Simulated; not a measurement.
# CH2 (triplet): one geometry, many settings at a displaced geometry (v1)

Aim: run CH2 (triplet) at one geometry under a spread of methods and options, and see what each costs and gives.

Computed with an electronic-structure code, Gaussian basis. Level: the settings change from run to run.

25 further runs of the same task are left out: 6 that didn't finish, 19 set aside as unsound or not needed. Runs told in other sessions of the task aren't counted.

## (1) The geometry

The geometry is a PBE0/def2-TZVP stationary point (not a proven minimum) with its atoms shifted at random (size 0.040 Å).

3 atoms, charge 0, spin multiplicity 3.

Atoms are counted from 1 here; the program's logs count them from 0.

Bond lengths: C1–H2 1.083 Å, C1–H3 1.049 Å. Angles: H2–C1–H3 132.5°.

## (2) MRCISD+Q(relaxed)(4,5)/cc-pVDZ

File in.yaml:

```yaml
crystal:
  periodic: [false, false, false]
  atoms:
    - {symbol: C, position_ang: [-0.003327, -0.061509, 0.004665]}
    - {symbol: H, position_ang: [-0.004160, 0.336817, -1.002649]}
    - {symbol: H, position_ang: [0.043804, 0.396127, 0.947060]}
basis:
  gaussian: {orbitals: cc-pVDZ}
magnetization: {spin_polarized: false, initial_magnetization: 2}
correlation: {method: fic_mrcisd_q_relaxed, electrons: outside_noble_gas, active_space: {window: {electrons: 4, orbitals: 5}}}
scf: {lower_state_search: full}
```

Launch:

```
$ dft run in.yaml --threads 1 --pin off --events-out ev --progress --plain --max-ram 2393MiB
```

Log:

```text
Functional definition: HF
  name "HF"
  cite "Fock, Z. Phys. 61, 126 (1930) doi:10.1007/BF01340294"
  parent pbe
  exchange = exact_x
  correlation = 0
218 factors; integrals over basis functions are off by at most 1.4e-3 eV
mean field evaluation 1: about -1058.5017 eV, gradient 9.6e0 eV
mean field evaluation 2: about -1058.5016 eV, gradient 9.6e0 eV
mean field evaluation 4: about -1059.0866 eV, gradient 5.1e-1 eV
mean field evaluation 8: about -1059.0904 eV, gradient 3.6e-4 eV
mean field evaluation 16: about -1055.1975 eV, gradient 3.3e1 eV
mean field evaluation 32: about -1059.0894 eV, gradient 3.0e-1 eV
mean field -1059.09038449 eV, -38.9208537526 hartree, gradient 7.5e-7 eV, S^2 2.000000; 4 other end points of the search recorded, 0 dependent functions left out
reference -1059.09038449 eV, -38.9208537526 hartree; 5, 3 occupied and 19, 21 virtual orbitals, 218 factors
state -1059.72424265 eV, -38.9441476103 hartree
contracted CI cycle   1: correlation 0.00000000 eV, 0.0000000000 hartree, residual 1.36e1 eV
contracted CI cycle   2: correlation -2.41839861 eV, -0.0888745096 hartree, residual 2.71e0 eV
contracted CI cycle   3: correlation -2.52101168 eV, -0.0926454706 hartree, residual 9.07e-1 eV
contracted CI cycle   4: correlation -2.53440456 eV, -0.0931376495 hartree, residual 3.23e-1 eV
contracted CI cycle   5: correlation -2.53621349 eV, -0.0932041268 hartree, residual 1.10e-1 eV
contracted CI cycle   6: correlation -2.53641129 eV, -0.0932113957 hartree, residual 4.00e-2 eV
contracted CI cycle   7: correlation -2.53643659 eV, -0.0932123254 hartree, residual 1.40e-2 eV
contracted CI cycle   8: correlation -2.53643990 eV, -0.0932124469 hartree, residual 5.24e-3 eV
contracted CI cycle   9: correlation -2.53644036 eV, -0.0932124638 hartree, residual 1.87e-3 eV
contracted CI cycle  10: correlation -2.53644042 eV, -0.0932124660 hartree, residual 6.39e-4 eV
state -1059.72424265 eV, -38.9441476103 hartree; corrected -1062.36288084 eV, -39.0411157753 hartree
Total energy: -1062.36288084 eV, -39.0411157753 hartree
```

Wall time 0.66 s (1 thread of Arm Neoverse V1, shared host).

From the report: 48 determinants; active occupations 1.98, 1.00, 1.00, 0.02, 0.00.

## (3) CCSD(T)/cc-pVTZ-DK

File in.yaml:

```yaml
crystal:
  periodic: [false, false, false]
  atoms:
    - {symbol: C, position_ang: [-0.003327, -0.061509, 0.004665]}
    - {symbol: H, position_ang: [-0.004160, 0.336817, -1.002649]}
    - {symbol: H, position_ang: [0.043804, 0.396127, 0.947060]}
basis:
  gaussian: {orbitals: cc-pVTZ-DK}
magnetization: {spin_polarized: false, initial_magnetization: 2}
hamiltonian: {xc: {name: B3LYP}}
correlation: {method: ccsd_t, electrons: valence}
```

The command is unchanged.

Log:

```text
Functional definition: B3LYP
  name "B3LYP"
  cite "Stephens, Devlin, Chabalowski & Frisch, J. Phys. Chem. 98, 11623 (1994) doi:10.1021/j100096a001"
  cite "Becke, Phys. Rev. A 38, 3098 (1988) doi:10.1103/PhysRevA.38.3098"
  cite "Lee, Yang & Parr, Phys. Rev. B 37, 785 (1988) doi:10.1103/PhysRevB.37.785"
  cite "Vosko, Wilk & Nusair, Can. J. Phys. 58, 1200 (1980) doi:10.1139/p80-159"
  parameter a0 = 0.2
  parameter ax = 0.72
  parameter ac = 0.81
  exchange = (1 - a0 - ax)*slater_x + ax*b88_x + a0*exact_x
  correlation = (1 - ac)*vwn_rpa_c + ac*lyp_c
324 factors; integrals over basis functions are off by at most 1.4e-3 eV
mean field evaluation 1: about -1064.8373 eV, gradient 2.1e1 eV
mean field evaluation 2: about -1064.8357 eV, gradient 2.1e1 eV
mean field evaluation 4: about -1066.1679 eV, gradient 1.3e0 eV
mean field evaluation 8: about -1066.1744 eV, gradient 3.3e-3 eV
mean field evaluation 16: about -1066.1744 eV, gradient 2.2e-6 eV
mean field -1066.17438799 eV, -39.1811860796 hartree, gradient 2.2e-6 eV, S^2 2.000000; 0 other end points of the search recorded, 0 dependent functions left out
1 core orbitals not correlated: weight in the atoms' cores, before any rotation towards them, 1.000 or more for the frozen orbitals, at most 0.000 for the correlated occupied ones
reference -1059.64334633 eV, -38.9411747256 hartree; 4, 2 occupied and 53, 55 virtual orbitals, 324 factors
second order -3.35204552 eV of doubles, -0.18370783 eV of singles
cycle   1  -3.86908867 eV  change   -3.3e-1 eV  update   3.5e-2
cycle   2  -3.97171193 eV  change   -1.0e-1 eV  update   1.1e-2
cycle   3  -3.98067116 eV  change   -9.0e-3 eV  update   3.6e-3
cycle   4  -3.98071366 eV  change   -4.2e-5 eV  update   1.4e-3
cycle   5  -3.98077349 eV  change   -6.0e-5 eV  update   5.0e-4
cycle   6  -3.98088234 eV  change   -1.1e-4 eV  update   1.3e-4
cycle   7  -3.98089232 eV  change   -1.0e-5 eV  update   3.7e-5
cycle   8  -3.98089259 eV  change   -2.7e-7 eV  update   1.1e-5
cycle   9  -3.98089177 eV  change    8.2e-7 eV  update   3.5e-6
perturbative correction -0.09858409 eV, -0.0036228984 hartree
Total energy: -1063.72282218 eV, -39.0910926980 hartree
Relativity: scalar
```

Wall time 1.3 s (1 thread of Arm Neoverse V1, shared host).

From the report: correlation -4.0795 eV; T1 0.020; largest double amplitude 0.03. The orbitals are Kohn-Sham ones, so correlation energy and T1 don't compare with those on Hartree-Fock orbitals.

## (4) BCCD on ROHF/cc-pVTZ-DK

in.yaml, as its differences from that of step 3:

```diff
@@ -9,3 +9,2 @@
 magnetization: {spin_polarized: false, initial_magnetization: 2}
-hamiltonian: {xc: {name: B3LYP}}
-correlation: {method: ccsd_t, electrons: valence}
+correlation: {method: bccd, electrons: outside_noble_gas, diis_vectors: 4}
```

Launched as before.

Log:

```text
Functional definition: HF
  name "HF"
  cite "Fock, Z. Phys. 61, 126 (1930) doi:10.1007/BF01340294"
  parent pbe
  exchange = exact_x
  correlation = 0
324 factors; integrals over basis functions are off by at most 1.4e-3 eV
mean field evaluation 1: about -1059.1574 eV, gradient 1.0e1 eV
mean field evaluation 2: about -1059.1574 eV, gradient 1.0e1 eV
mean field evaluation 4: about -1059.7869 eV, gradient 6.6e-1 eV
mean field evaluation 8: about -1059.7925 eV, gradient 8.2e-4 eV
mean field evaluation 16: about -1059.7925 eV, gradient 4.3e-2 eV
mean field -1059.79249903 eV, -38.9466559863 hartree, gradient 2.5e-6 eV, S^2 2.000000; 0 other end points of the search recorded, 0 dependent functions left out
1 core orbitals not correlated: weight in the atoms' cores, before any rotation towards them, 1.000 or more for the frozen orbitals, at most 0.000 for the correlated occupied ones
reference -1059.79249903 eV, -38.9466559863 hartree; 4, 2 occupied and 53, 55 virtual orbitals, 324 factors
second order -3.26538083 eV of doubles, -0.07989829 eV of singles
cycle   1  -3.74244473 eV  change   -4.0e-1 eV  update   3.8e-2
cycle   2  -3.85271192 eV  change   -1.1e-1 eV  update   1.4e-2
cycle   3  -3.85891580 eV  change   -6.2e-3 eV  update   5.2e-3
cycle   4  -3.85759739 eV  change    1.3e-3 eV  update   2.1e-3
cycle   5  -3.85758657 eV  change    1.1e-5 eV  update   6.4e-4
cycle   6  -3.85773595 eV  change   -1.5e-4 eV  update   1.5e-4
cycle   7  -3.85779000 eV  change   -5.4e-5 eV  update   5.3e-5
cycle   8  -3.85777733 eV  change    1.3e-5 eV  update   1.4e-5
cycle   9  -3.85776787 eV  change    9.5e-6 eV  update   5.1e-6
cycle  10  -3.85776764 eV  change    2.2e-7 eV  update   1.7e-6
Total energy: -1063.65026668 eV, -39.0884263324 hartree
Relativity: scalar
```

Wall time 1 s (1 thread of Arm Neoverse V1, shared host).

From the report: correlation -3.8578 eV; largest double amplitude 0.03.

## (5) MP2 on UHF/cc-pVDZ

File in.yaml:

```yaml
crystal:
  periodic: [false, false, false]
  atoms:
    - {symbol: C, position_ang: [-0.003327, -0.061509, 0.004665]}
    - {symbol: H, position_ang: [-0.004160, 0.336817, -1.002649]}
    - {symbol: H, position_ang: [0.043804, 0.396127, 0.947060]}
basis:
  gaussian: {orbitals: cc-pVDZ}
magnetization: {spin_polarized: true, initial_magnetization: 2}
correlation: {method: mp2, electrons: all}
accuracy: high
output: {forces: true}
```

Launched as before.

Log:

```text
Functional definition: HF
  name "HF"
  cite "Fock, Z. Phys. 61, 126 (1930) doi:10.1007/BF01340294"
  parent pbe
  exchange = exact_x
  correlation = 0
459 factors; integrals over basis functions are off by at most 2.7e-9 eV
mean field evaluation 1: about -1058.6039 eV, gradient 8.3e0 eV
mean field evaluation 2: about -1058.6039 eV, gradient 8.3e0 eV
mean field evaluation 4: about -1059.2182 eV, gradient 8.9e-1 eV
mean field evaluation 8: about -1059.2314 eV, gradient 2.0e-3 eV
mean field -1059.23144073 eV, -38.9260374740 hartree, gradient 9.8e-9 eV, S^2 2.015068; 0 other end points of the search recorded, 0 dependent functions left out
reference -1059.23144073 eV, -38.9260374740 hartree; 5, 3 occupied and 19, 21 virtual orbitals, 459 factors
second order -2.57117140 eV of doubles, -0.00000000 eV of singles
the calculation of the forces begins
Total energy: -1061.80261213 eV, -39.0205262800 hartree
Atom 0 at    -0.003327    -0.061509     0.004665 Å, force    -0.076866    -0.820733    -1.355642 eV/Å
Atom 1 at    -0.004160     0.336817    -1.002649 Å, force    -0.000193     0.072849    -0.185981 eV/Å
Atom 2 at     0.043804     0.396127     0.947060 Å, force     0.077058     0.747884     1.541623 eV/Å
Dipole moment:     0.006651     0.121237    -0.005131 e Å
```

It took 0.21 s on 1 thread of Arm Neoverse V1, shared host.

From the report: ⟨S²⟩ of the determinant 2.015 (pure triplet: 2.00).

## (6) MP2 on ROHF/6-31G

File in.yaml:

```yaml
crystal:
  periodic: [false, false, false]
  atoms:
    - {symbol: C, position_ang: [-0.003327, -0.061509, 0.004665]}
    - {symbol: H, position_ang: [-0.004160, 0.336817, -1.002649]}
    - {symbol: H, position_ang: [0.043804, 0.396127, 0.947060]}
basis:
  gaussian: {orbitals: 6-31G}
magnetization: {spin_polarized: false, initial_magnetization: 2}
correlation: {method: mp2, electrons: outside_noble_gas}
scf: {lower_state_search: full}
output: {forces: true}
```

Launched as before.

Log:

```text
Functional definition: HF
  name "HF"
  cite "Fock, Z. Phys. 61, 126 (1930) doi:10.1007/BF01340294"
  parent pbe
  exchange = exact_x
  correlation = 0
191 factors; integrals over basis functions are off by at most 2.9e-4 eV
mean field evaluation 1: about -1058.1390 eV, gradient 9.4e0 eV
mean field evaluation 2: about -1058.1379 eV, gradient 9.4e0 eV
mean field evaluation 4: about -1058.7022 eV, gradient 4.3e-1 eV
mean field evaluation 8: about -1058.7040 eV, gradient 7.9e-7 eV
mean field evaluation 16: about -1057.7229 eV, gradient 1.6e1 eV
mean field evaluation 32: about -1058.7040 eV, gradient 5.8e-5 eV
mean field -1058.70400841 eV, -38.9066546936 hartree, gradient 5.2e-6 eV, S^2 2.000000; 4 other end points of the search recorded, 0 dependent functions left out
mean field evaluation 64: about -1058.8276 eV, gradient 2.2e-4 eV
1 core orbitals not correlated: weight in the atoms' cores, before any rotation towards them, 1.000 or more for the frozen orbitals, at most 0.000 for the correlated occupied ones
reference -1058.70400841 eV, -38.9066546936 hartree; 4, 2 occupied and 8, 10 virtual orbitals, 191 factors
second order -1.44512995 eV of doubles, -0.05716885 eV of singles
the calculation of the forces begins
Total energy: -1060.20630721 eV, -38.9618631562 hartree
Atom 0 at    -0.003327    -0.061509     0.004665 Å, force    -0.066881    -0.664271    -1.301060 eV/Å
Atom 1 at    -0.004160     0.336817    -1.002649 Å, force     0.003016     0.018338     0.086976 eV/Å
Atom 2 at     0.043804     0.396127     0.947060 Å, force     0.063865     0.645934     1.214084 eV/Å
Dipole moment:     0.006768     0.122540    -0.003170 e Å
```

It took 0.12 s on 1 thread of Arm Neoverse V1, shared host.

## (7) CISD/6-31++G**

File in.yaml:

```yaml
crystal:
  periodic: [false, false, false]
  atoms:
    - {symbol: C, position_ang: [-0.003327, -0.061509, 0.004665]}
    - {symbol: H, position_ang: [-0.004160, 0.336817, -1.002649]}
    - {symbol: H, position_ang: [0.043804, 0.396127, 0.947060]}
basis:
  gaussian: {orbitals: "6-31++G**"}
magnetization: {spin_polarized: false, initial_magnetization: 2}
correlation: {active_space: {ras: {orbitals: [2, 2, 26], electrons: 6, max_holes: 2, max_particles: 2}, fixed_orbitals: true}}
scf: {lower_state_search: off}
```

Same command.

Log:

```text
Functional definition: HF
  name "HF"
  cite "Fock, Z. Phys. 61, 126 (1930) doi:10.1007/BF01340294"
  parent pbe
  exchange = exact_x
  correlation = 0
these checks for a lower state are left out or cut short: stability, starts, cluster_reference, orbital_swaps, neighbouring_geometries, increment
285 factors; integrals over basis functions are off by at most 7.3e-4 eV
mean field evaluation 1: about -1058.4657 eV, gradient 1.1e1 eV
mean field evaluation 2: about -1058.4663 eV, gradient 1.1e1 eV
mean field evaluation 4: about -1059.1252 eV, gradient 6.9e-1 eV
mean field evaluation 8: about -1059.1324 eV, gradient 5.2e-4 eV
mean field -1059.13243172 eV, -38.9223989600 hartree, gradient 2.1e-6 eV, S^2 2.000000; 0 other end points of the search recorded, 0 dependent functions left out
reference -1059.13243172 eV, -38.9223989600 hartree; 5, 3 occupied and 26, 28 virtual orbitals, 285 factors
state -1062.28733301 eV, -39.0383394439 hartree
Total energy: -1062.28733301 eV, -39.0383394439 hartree
Checks for a lower state left out: stability, starts, cluster_reference, orbital_swaps, neighbouring_geometries, increment
```

Wall time 0.48 s (1 thread of Arm Neoverse V1, shared host).

From the report: 14,070 determinants.

## (8) CCSD on UHF/cc-pVDZ

File in.yaml:

```yaml
crystal:
  periodic: [false, false, false]
  atoms:
    - {symbol: C, position_ang: [-0.003327, -0.061509, 0.004665]}
    - {symbol: H, position_ang: [-0.004160, 0.336817, -1.002649]}
    - {symbol: H, position_ang: [0.043804, 0.396127, 0.947060]}
basis:
  gaussian: {orbitals: cc-pVDZ, point_charges: [{charge: 0.50, position_ang: [3.259, -0.578, 0.435]}]}
magnetization: {spin_polarized: true, initial_magnetization: 2}
correlation: {method: ccsd, electrons: outside_noble_gas, diis_vectors: 1}
```

The command is unchanged.

Log:

```text
Functional definition: HF
  name "HF"
  cite "Fock, Z. Phys. 61, 126 (1930) doi:10.1007/BF01340294"
  parent pbe
  exchange = exact_x
  correlation = 0
218 factors; integrals over basis functions are off by at most 1.4e-3 eV
mean field evaluation 1: about -1058.6729 eV, gradient 8.4e0 eV
mean field evaluation 2: about -1058.6729 eV, gradient 8.3e0 eV
mean field evaluation 4: about -1059.2847 eV, gradient 8.9e-1 eV
mean field evaluation 8: about -1059.2980 eV, gradient 2.0e-3 eV
mean field evaluation 16: about -1059.2982 eV, gradient 2.7e-2 eV
mean field -1059.29804271 eV, -38.9284850517 hartree, gradient 1.3e-6 eV, S^2 2.014838; 1 other end points of the search recorded, 0 dependent functions left out
1 core orbitals not correlated: weight in the atoms' cores, before any rotation towards them, 1.000 or more for the frozen orbitals, at most 0.000 for the correlated occupied ones
reference -1059.29804271 eV, -38.9284850517 hartree; 4, 2 occupied and 19, 21 virtual orbitals, 218 factors
second order -2.51638696 eV of doubles, -0.00000000 eV of singles
cycle   1  -2.92280656 eV  change   -4.1e-1 eV  update   3.7e-2
cycle   2  -3.04624863 eV  change   -1.2e-1 eV  update   1.4e-2
cycle   3  -3.05939010 eV  change   -1.3e-2 eV  update   5.0e-3
cycle   4  -3.06034393 eV  change   -9.5e-4 eV  update   2.0e-3
cycle   5  -3.05931440 eV  change    1.0e-3 eV  update   6.7e-4
cycle   6  -3.05876017 eV  change    5.5e-4 eV  update   2.9e-4
cycle   7  -3.05857909 eV  change    1.8e-4 eV  update   1.3e-4
cycle   8  -3.05850156 eV  change    7.8e-5 eV  update   6.4e-5
cycle   9  -3.05847809 eV  change    2.3e-5 eV  update   3.0e-5
cycle  10  -3.05846370 eV  change    1.4e-5 eV  update   1.6e-5
cycle  11  -3.05845710 eV  change    6.6e-6 eV  update   8.6e-6
cycle  12  -3.05845413 eV  change    3.0e-6 eV  update   4.6e-6
Total energy: -1062.35649685 eV, -39.0408811680 hartree
```

Run time: 0.18 s. Hardware: 1 thread of Arm Neoverse V1, shared host.

From the report: ⟨S²⟩ of the determinant 2.015 (pure triplet: 2.00); correlation -3.0585 eV; T1 0.009; largest double amplitude 0.03.

## (9) CASSCF(4,3)/6-31G*

File in.yaml:

```yaml
crystal:
  periodic: [false, false, false]
  atoms:
    - {symbol: C, position_ang: [-0.003327, -0.061509, 0.004665]}
    - {symbol: H, position_ang: [-0.004160, 0.336817, -1.002649]}
    - {symbol: H, position_ang: [0.043804, 0.396127, 0.947060]}
basis:
  gaussian: {orbitals: "6-31G*"}
magnetization: {spin_polarized: false, initial_magnetization: 2}
correlation: {active_space: {window: {electrons: 4, orbitals: 3}}}
accuracy: high
scf: {lower_state_search: off}
output: {forces: true}
```

Same command.

Log:

```text
Functional definition: HF
  name "HF"
  cite "Fock, Z. Phys. 61, 126 (1930) doi:10.1007/BF01340294"
  parent pbe
  exchange = exact_x
  correlation = 0
these checks for a lower state are left out or cut short: stability, starts, cluster_reference, orbital_swaps, neighbouring_geometries, increment
353 factors; integrals over basis functions are off by at most 3.9e-9 eV
mean field evaluation 1: about -1058.3599 eV, gradient 9.9e0 eV
mean field evaluation 2: about -1058.3604 eV, gradient 9.9e0 eV
mean field evaluation 4: about -1058.9492 eV, gradient 5.0e-1 eV
mean field evaluation 8: about -1058.9525 eV, gradient 5.9e-4 eV
mean field -1058.95248541 eV, -38.9157860552 hartree, gradient 4.2e-8 eV, S^2 2.000000; 0 other end points of the search recorded, 0 dependent functions left out
reference -1058.95248541 eV, -38.9157860552 hartree; 5, 3 occupied and 14, 16 virtual orbitals, 353 factors
state -1058.95248541 eV, -38.9157860552 hartree
the calculation of the forces begins
Total energy: -1058.95248541 eV, -38.9157860552 hartree
Atom 0 at    -0.003327    -0.061509     0.004665 Å, force    -0.063024    -0.596531    -1.297786 eV/Å
Atom 1 at    -0.004160     0.336817    -1.002649 Å, force     0.012829     0.000706     0.558457 eV/Å
Atom 2 at     0.043804     0.396127     0.947060 Å, force     0.050195     0.595825     0.739329 eV/Å
Dipole moment:     0.006544     0.118420    -0.002936 e Å
Checks for a lower state left out: stability, starts, cluster_reference, orbital_swaps, neighbouring_geometries, increment
```

Run time: 0.15 s. Hardware: 1 thread of Arm Neoverse V1, shared host.

From the report: 9 determinants; active occupations 2.00, 1.00, 1.00. With so small a space the active step adds no correlation: the energy is the mean field's.

## (10) MP2 on UHF/def2-mTZVP

File in.yaml:

```yaml
crystal:
  periodic: [false, false, false]
  atoms:
    - {symbol: C, position_ang: [-0.003327, -0.061509, 0.004665]}
    - {symbol: H, position_ang: [-0.004160, 0.336817, -1.002649]}
    - {symbol: H, position_ang: [0.043804, 0.396127, 0.947060]}
basis:
  gaussian: {orbitals: def2-mTZVP}
magnetization: {spin_polarized: true, initial_magnetization: 2}
correlation: {method: mp2, electrons: all}
scf: {lower_state_search: light}
output: {forces: true}
```

The command is unchanged.

Log:

```text
Functional definition: HF
  name "HF"
  cite "Fock, Z. Phys. 61, 126 (1930) doi:10.1007/BF01340294"
  parent pbe
  exchange = exact_x
  correlation = 0
247 factors; integrals over basis functions are off by at most 1.2e-3 eV
mean field evaluation 1: about -1058.6986 eV, gradient 9.3e0 eV
mean field evaluation 2: about -1058.7019 eV, gradient 9.3e0 eV
mean field evaluation 4: about -1059.3830 eV, gradient 1.1e0 eV
mean field evaluation 8: about -1059.4017 eV, gradient 3.4e-4 eV
mean field -1059.40169273 eV, -38.9322941197 hartree, gradient 1.2e-6 eV, S^2 2.015780; 0 other end points of the search recorded, 0 dependent functions left out
reference -1059.40169273 eV, -38.9322941197 hartree; 5, 3 occupied and 20, 22 virtual orbitals, 247 factors
second order -2.78713920 eV of doubles, -0.00000000 eV of singles
the calculation of the forces begins
Total energy: -1062.18883193 eV, -39.0347195960 hartree
Atom 0 at    -0.003327    -0.061509     0.004665 Å, force    -0.044985    -0.291127    -1.254551 eV/Å
Atom 1 at    -0.004160     0.336817    -1.002649 Å, force    -0.000713    -0.144020     0.319918 eV/Å
Atom 2 at     0.043804     0.396127     0.947060 Å, force     0.045698     0.435146     0.934633 eV/Å
Dipole moment:     0.008028     0.146113    -0.005621 e Å
```

It took 0.15 s on 1 thread of Arm Neoverse V1, shared host.

From the report: ⟨S²⟩ of the determinant 2.016 (pure triplet: 2.00).

## (11) All runs side by side

Where basis and cores are those of an earlier FCI/cc-pVDZ run (-1062.3468 eV), and the records show the same count of frozen orbitals and kind of state, the miss against it is given; a blank cell means that this couldn't be shown.

```tsv
level	correlated	functions	energy (eV)	from FCI (meV)	time
MRCISD+Q(relaxed)(4,5)/cc-pVDZ	outside noble gas	24	-1062.3629	-16.0	0.66 s
CCSD(T)/cc-pVTZ-DK (on B3LYP orbitals)	valence	58	-1063.7228		1.3 s
BCCD on ROHF/cc-pVTZ-DK	outside noble gas	58	-1063.6503		1 s
MP2 on UHF/cc-pVDZ	all	24	-1061.8026		0.21 s
MP2 on ROHF/6-31G	outside noble gas	13	-1060.2063		0.12 s
CISD/6-31++G**	valence	31	-1062.2873		0.48 s
CCSD on UHF/cc-pVDZ (beside a point charge)	outside noble gas	24	-1062.3565		0.18 s
CASSCF(4,3)/6-31G*		19	-1058.9525		0.15 s
MP2 on UHF/def2-mTZVP	all	25	-1062.1888		0.15 s
```

## (12) Results

| quantity | value |
| --- | --- |
| runs | 9 |
| quickest | MP2 on ROHF/6-31G, 0.12 s |
| slowest | CCSD(T)/cc-pVTZ-DK (on B3LYP orbitals), 1.3 s |

Total energies in different bases, with other cores or another treatment of relativity can't be set against each other. CCSD(T)/cc-pVTZ-DK (on B3LYP orbitals) took 11 times as long as MP2 on ROHF/6-31G; the jobs differ in more than the method.
